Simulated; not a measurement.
bcc Mo, treated with PBE (plane waves, PAW).

Numerical settings: plane-wave cutoff 500 eV, 2×2×2 k mesh, Fermi–Dirac smearing 0.1 eV, cell of 250 sites, scalar-relativistic PAW data made under PBE.

Problem. Estimate the vacancy formation energy and vacancy formation energy before relaxation that the calculation returns.

Solution. 
- vacancy formation energy = 2.70 eV
- vacancy formation energy before relaxation = 2.83 eV

Measured, for comparison: vacancy formation energy 3.12 ± 0.1 eV (midpoint of the printed range, monovacancy, our sources range from 3.12 to 3.60; as tabulated in Byggmästar et al. (2020), arXiv:2006.14365). Computed (rounded) less measured: vacancy formation energy not scored (sources differ).

Note: energies are extrapolated to zero smearing, and mesh and cell size move such values by some hundredths of an eV or more.

The computed numbers hold no vibrational or temperature effects.
